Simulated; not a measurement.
# PH2+ (singlet): correlated methods under varied settings at angle H2–P1–H3 = 103.7°

What do other methods and options give for PH2+ (singlet) at this geometry, and how long do they take?

The runs use an electronic-structure code, Gaussian basis; the settings change from run to run.

9 further runs of the same task are left out: 7 that didn't finish, 2 set aside as unsound or not needed.

## Step 1: The system

The geometry derives from a PBE0/def2-TZVP stationary point (not a proven minimum). One angle is set to the value named; bond lengths are kept.

3 atoms, charge 1, spin multiplicity 1.

Atoms are counted from 1 here; the program's logs count them from 0.

Bond lengths: P1–H2 1.429 Å, P1–H3 1.429 Å. Angles: H2–P1–H3 103.7°.

## Step 2: CCSDT on RHF/6-31G

The input, in.yaml:

```yaml
crystal:
  periodic: [false, false, false]
  atoms:
    - {symbol: P, position_ang: [0.000000, -0.053947, 0.000000]}
    - {symbol: H, position_ang: [0.000000, 0.828895, -1.123907]}
    - {symbol: H, position_ang: [0.000000, 0.828893, 1.123908]}
basis:
  gaussian: {orbitals: 6-31G}
total_charge: 1
magnetization: {spin_polarized: false}
correlation: {method: ccsdt, electrons: all}
scf: {omitted_lower_state_checks: [cluster_reference]}
output: {forces: true}
```

On the command line:

```bash
dft run in.yaml --threads 1 --pin off --events-out ev --progress --plain --max-ram 2393MiB
```

Log, cut to the lines that bear on the results:

```text
Functional definition: HF
  name "HF"
  cite "Fock, Z. Phys. 61, 126 (1930) doi:10.1007/BF01340294"
  parent pbe
[...]
332 factors; integrals over basis functions are off by at most 2.2e-7 eV
[...]
mean field -9291.62479413 eV, -341.4609130948 hartree, gradient 2.0e-6 eV, S^2 0.000000; 0 other end points of the search recorded, 0 dependent functions left out; unrestricted orbitals would lower it
reference -9291.62479413 eV, -341.4609130948 hartree; 8, 8 occupied and 9, 9 virtual orbitals, 332 factors
second order -1.34716295 eV of doubles, -0.00000000 eV of singles
cycle   1  -1.68376645 eV  change   -3.4e-1 eV  update   5.6e-2
[...]
cycle  11  -1.92008732 eV  change   -1.0e-6 eV  update   1.6e-6
[...]
Total energy: -9293.54488145 eV, -341.5314750022 hartree
Atom 0 at     0.000000    -0.053947     0.000000 Å, force     0.000000    -1.518581    -0.000001 eV/Å
Atom 1 at     0.000000     0.828895    -1.123907 Å, force     0.000000     0.759291    -0.220474 eV/Å
Atom 2 at     0.000000     0.828893     1.123908 Å, force     0.000000     0.759291     0.220475 eV/Å
Dipole moment:     0.000000     0.294028     0.000000 e Å
Checks for a lower state left out: cluster_reference
```

It took 3.2 s on 1 thread of Intel Xeon at 2.50GHz, shared host.

From the report: correlation -1.9201 eV; T1 0.006; largest double amplitude 0.12.

## Step 3: BCCD(T) on RHF/cc-pVDZ

Edit in.yaml of step 2 so:

```diff
@@ -7,7 +7,7 @@
 basis:
-  gaussian: {orbitals: 6-31G}
+  gaussian: {orbitals: cc-pVDZ}
 total_charge: 1
 magnetization: {spin_polarized: false}
-correlation: {method: ccsdt, electrons: all}
-scf: {omitted_lower_state_checks: [cluster_reference]}
+correlation: {method: bccd_t, electrons: valence}
+accuracy: high
 output: {forces: true}
```

Same command.

Log, cut to the lines that bear on the results:

```text
Functional definition: HF
  name "HF"
  cite "Fock, Z. Phys. 61, 126 (1930) doi:10.1007/BF01340294"
  parent pbe
[...]
551 factors; integrals over basis functions are off by at most 2.8e-9 eV
[...]
mean field -9293.42299311 eV, -341.5269956886 hartree, gradient 1.9e-8 eV, S^2 0.000000; 0 other end points of the search recorded, 0 dependent functions left out; unrestricted orbitals would lower it
5 core orbitals not correlated: weight in the atoms' cores, before any rotation towards them, 1.000 or more for the frozen orbitals, at most 0.000 for the correlated occupied ones
reference -9293.42299311 eV, -341.5269956886 hartree; 3, 3 occupied and 20, 20 virtual orbitals, 551 factors
second order -2.61919962 eV of doubles, -0.00000000 eV of singles
cycle   1  -3.17028980 eV  change   -5.5e-1 eV  update   6.0e-2
[...]
cycle  23  -3.42168024 eV  change  -1.6e-10 eV  update  9.2e-11
perturbative correction -0.06911816 eV, -0.0025400454 hartree
[...]
Total energy: -9296.91379151 eV, -341.6552801634 hartree
Atom 0 at     0.000000    -0.053947     0.000000 Å, force     0.000000    -1.099806    -0.000001 eV/Å
Atom 1 at     0.000000     0.828895    -1.123907 Å, force    -0.000000     0.549903     0.285588 eV/Å
Atom 2 at     0.000000     0.828893     1.123908 Å, force    -0.000000     0.549903    -0.285587 eV/Å
Dipole moment:    -0.000000     0.210142     0.000000 e Å
```

Run time: 2.2 s. Hardware: 1 thread of Intel Xeon at 2.50GHz, shared host.

From the report: correlation -3.4908 eV; largest double amplitude 0.11.

## Step 4: CASSCF(2,8)/6-31++G**

Edit in.yaml of step 3 so:

```diff
@@ -7,7 +7,5 @@
 basis:
-  gaussian: {orbitals: cc-pVDZ}
+  gaussian: {orbitals: "6-31++G**"}
 total_charge: 1
-magnetization: {spin_polarized: false}
-correlation: {method: bccd_t, electrons: valence}
-accuracy: high
+correlation: {active_space: {window: {electrons: 2, orbitals: 8}}}
 output: {forces: true}
```

The command is unchanged.

Log, cut to the lines that bear on the results:

```text
Functional definition: HF
  name "HF"
  cite "Fock, Z. Phys. 61, 126 (1930) doi:10.1007/BF01340294"
  parent pbe
[...]
312 factors; integrals over basis functions are off by at most 6.9e-4 eV
[...]
mean field -9292.92681596 eV, -341.5087615146 hartree, gradient 1.5e-6 eV, S^2 0.000000; 0 other end points of the search recorded, 0 dependent functions left out
reference -9292.92681596 eV, -341.5087615146 hartree; 8, 8 occupied and 27, 27 virtual orbitals, 312 factors
state -9293.90673825 eV, -341.5447729944 hartree
[...]
Total energy: -9293.90673825 eV, -341.5447729944 hartree
Atom 0 at     0.000000    -0.053947     0.000000 Å, force    -0.000000    -0.199563    -0.000000 eV/Å
Atom 1 at     0.000000     0.828895    -1.123907 Å, force     0.000000     0.099781     0.865725 eV/Å
Atom 2 at     0.000000     0.828893     1.123908 Å, force     0.000000     0.099782    -0.865725 eV/Å
Dipole moment:    -0.000000     0.194510     0.000000 e Å
```

It took 6.5 s on 1 thread of Intel Xeon at 2.50GHz, shared host.

From the report: 64 determinants; active occupations 1.92, 0.06, 0.01, 0.01, 0.00, 0.00, 0.00, 0.00.

## Step 5: CCSDT on RHF/cc-pVDZ

Edit in.yaml of step 4 so:

```diff
@@ -7,5 +7,6 @@
 basis:
-  gaussian: {orbitals: "6-31++G**"}
+  gaussian: {orbitals: cc-pVDZ}
 total_charge: 1
-correlation: {active_space: {window: {electrons: 2, orbitals: 8}}}
-output: {forces: true}
+magnetization: {spin_polarized: false}
+correlation: {method: ccsdt, electrons: all}
+scf: {lower_state_search: off}
```

The command is unchanged.

Log, cut to the lines that bear on the results:

```text
Functional definition: HF
  name "HF"
  cite "Fock, Z. Phys. 61, 126 (1930) doi:10.1007/BF01340294"
  parent pbe
[...]
504 factors; integrals over basis functions are off by at most 2.3e-7 eV
[...]
mean field -9293.42299309 eV, -341.5269956878 hartree, gradient 1.1e-6 eV, S^2 0.000000; 0 other end points of the search recorded, 0 dependent functions left out
reference -9293.42299309 eV, -341.5269956878 hartree; 8, 8 occupied and 20, 20 virtual orbitals, 504 factors
second order -2.81515754 eV of doubles, -0.00000000 eV of singles
cycle   1  -3.34753089 eV  change   -5.3e-1 eV  update   6.2e-2
[...]
cycle  14  -3.69470038 eV  change    3.5e-8 eV  update   1.4e-7
Total energy: -9297.11769348 eV, -341.6627734225 hartree
Checks for a lower state left out: stability, starts, cluster_reference, orbital_swaps, neighbouring_geometries, increment
```

Wall time 4.4 s (1 thread of Intel Xeon at 2.50GHz, shared host).

From the report: correlation -3.6947 eV; T1 0.008; largest double amplitude 0.12.

## Step 6: CASSCF(2,4)/cc-pVDZ

Edit in.yaml of step 5 so:

```diff
@@ -9,4 +9,5 @@
 total_charge: 1
-magnetization: {spin_polarized: false}
-correlation: {method: ccsdt, electrons: all}
-scf: {lower_state_search: off}
+correlation: {active_space: {window: {electrons: 2, orbitals: 4}, states: [{multiplicity: 1, weights: [0.5, 1, 0.5, 1]}, {multiplicity: 3, weights: [1]}]}}
+accuracy: high
+scf: {lower_state_search: full}
+output: {forces: true}
```

Launched as before.

Log, cut to the lines that bear on the results:

```text
Functional definition: HF
  name "HF"
  cite "Fock, Z. Phys. 61, 126 (1930) doi:10.1007/BF01340294"
  parent pbe
[...]
551 factors; integrals over basis functions are off by at most 2.8e-9 eV
[...]
mean field -9293.42299311 eV, -341.5269956886 hartree, gradient 1.9e-8 eV, S^2 0.000000; 0 other end points of the search recorded, 0 dependent functions left out
reference -9293.42299311 eV, -341.5269956886 hartree; 8, 8 occupied and 20, 20 virtual orbitals, 551 factors
state -9293.51088876 eV, -341.5302257941 hartree
state -9291.37023005 eV, -341.4515580372 hartree
state -9287.98063134 eV, -341.3269925825 hartree
state -9283.76927220 eV, -341.1722279886 hartree
state -9293.10770100 eV, -341.5154089172 hartree
[...]
Total energy: -9289.74824083 eV, -341.3919510328 hartree
Atom 0 at     0.000000    -0.053947     0.000000 Å, force     0.000000     2.014511     0.000002 eV/Å
Atom 1 at     0.000000     0.828895    -1.123907 Å, force    -0.000000    -1.007254    -1.483101 eV/Å
Atom 2 at     0.000000     0.828893     1.123908 Å, force     0.000000    -1.007257     1.483099 eV/Å
Dipole moment:     0.000000     0.030858     0.000000 e Å
```

Run time: 3.2 s. Hardware: 1 thread of Intel Xeon at 2.50GHz, shared host.

From the report: 16 determinants; active occupations (of the averaged states) 1.00, 0.75, 0.25, 0.01.

## Step 7: All runs side by side

Where basis and cores are those of an earlier FCI/cc-pVDZ run (-9296.9347 eV), and the state is the same kind, the miss against it is given.

| level | correlated | functions | energy (eV) | from FCI (meV) | time |
| --- | --- | --- | --- | --- | --- |
| CCSDT on RHF/6-31G | all | 17 | -9293.5449 |  | 3.2 s |
| BCCD(T) on RHF/cc-pVDZ | valence | 28 | -9296.9138 | 20.9 | 2.2 s |
| CASSCF(2,8)/6-31++G** |  | 35 | -9293.9067 |  | 6.5 s |
| CCSDT on RHF/cc-pVDZ | all | 28 | -9297.1177 |  | 4.4 s |
| CASSCF(2,4)/cc-pVDZ (mean of several states) |  | 28 | -9289.7482 |  | 3.2 s |

## Step 8: Outcome

```
quantity                          value
    runs                              5
quickest  BCCD(T) on RHF/cc-pVDZ, 2.2 s
 slowest   CASSCF(2,8)/6-31++G**, 6.5 s
```

Total energies in different bases, with other cores or another treatment of relativity can't be set against each other. CASSCF(2,8)/6-31++G** took 3 times as long as BCCD(T) on RHF/cc-pVDZ; the jobs differ in more than the method.
